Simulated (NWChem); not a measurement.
# HF/def2-TZVP run of C4H4O (furan)

What is the vertical ionisation energy of C4H4O (furan) at HF/def2-TZVP? 

The calculation is run with NWChem 7.3.0.

**Experimental background.**

From NIST CCCBDB, for the gas: dipole moment 0.66 D.

The results are compared with them further down.

### 1 The molecule

C4H4O: 9 atoms, total charge 0, spin state singlet. As SMILES, `c1ccoc1`. The coordinates come from a PBE0-D4/def2-TZVP relaxation.

Bond lengths: C1–C2 1.427 Å, C2–C3 1.353 Å, C3–O4 1.351 Å, C1–C5 1.353 Å, O4–C5 1.351 Å, C1–H6 1.078 Å, C2–H7 1.078 Å, C3–H8 1.077 Å, C5–H9 1.077 Å. Some angles: C1–C2–C3 106.0°, C2–C1–C5 106.0°, C2–C3–O4 110.5°, C3–O4–C5 107.0°, C1–C5–O4 110.5°, C1–C2–H7 127.6°, C3–C2–H7 126.5°, C2–C1–H6 127.6°, C5–C1–H6 126.5°, C2–C3–H8 133.4°.

### 2 A single-point energy at HF/def2-TZVP

Contents of sp.nw:

```
start sp
memory 2200 mb

geometry noautosym nocenter noautoz
  C     0.281100    0.977400   -0.084000
  C     0.817600   -0.248800   -0.579600
  C    -0.000500   -1.224800   -0.122600
  O    -1.001000   -0.697400    0.616400
  C    -0.817300    0.641100    0.630900
  H     0.663600    1.973100   -0.240900
  H     1.694300   -0.382300   -1.192800
  H    -0.006600   -2.296600   -0.230700
  H    -1.542600    1.212000    1.186300
end

basis spherical bse
  C library def2-TZVP
  O library def2-TZVP
  H library def2-TZVP
end

scf
  thresh 1e-08
  maxiter 80
  noprint "final vectors analysis"
end

task scf energy
```

On the command line:

```console
$ nwchem sp.nw > sp.out
```

The log of the run:

```text
[...]
  functions       =   179
[...]
  wavefunction    = RHF
[...]
         Total SCF energy =   -228.714661544180
      One-electron energy =   -630.655290793628
      Two-electron energy =    240.148973636757
 Nuclear repulsion energy =    161.791655612691
        Time for solution =     84.4s
[...]
```

Wall time 86 s (1 thread of AMD EPYC 9R45 (Zen 5), shared host); peak memory 0.11 GiB.

### 3 The doublet cation, same level

Contents of mol.nw:

```
start mol
title "C4H4O"
memory 2200 mb
charge 1
geometry units angstroms noautosym nocenter noautoz
  C     0.281100    0.977400   -0.084000
  C     0.817600   -0.248800   -0.579600
  C    -0.000500   -1.224800   -0.122600
  O    -1.001000   -0.697400    0.616400
  C    -0.817300    0.641100    0.630900
  H     0.663600    1.973100   -0.240900
  H     1.694300   -0.382300   -1.192800
  H    -0.006600   -2.296600   -0.230700
  H    -1.542600    1.212000    1.186300
end
basis spherical bse
  * library def2-TZVP
end
scf
  doublet
  uhf
  thresh 1e-08
  maxiter 80
  print low
end
task scf energy
```

On the command line:

```console
$ nwchem mol.nw > mol.out
```

The log of the run:

```text
[...]
  functions       =   179
[...]
  wavefunction    = UHF
[...]
         Total SCF energy =   -228.438667553658
      One electron energy =   -621.321222174130
      Two electron energy =    231.090899007782
 Nuclear repulsion energy =    161.791655612691
                       Sz =      0.5000
                 Sz(Sz+1) =      0.7500
                      S^2 =      0.8104
[...]
```

Wall time 3.4 min (1 thread of AMD EPYC 9R45 (Zen 5), shared host); peak memory 0.12 GiB.

### 4 Outcome

Level: HF/def2-TZVP.

| quantity | value |
| --- | --- |
| singlet C4H4O: total energy | -228.71466 Eh |
| singlet C4H4O: dipole moment | 0.72 D |
| doublet cation: total energy | -228.43867 Eh |
| doublet cation: ⟨S²⟩ | 0.810 |
| vertical ionisation energy (to the doublet cation) | 7.510 eV |

In words: The vertical ionisation energy comes to 7.51 eV (173 kcal/mol). At HF/def2-TZVP: The measured dipole moment is 0.66 D (NIST CCCBDB); the computed value is 0.06 D (9 %) too high.
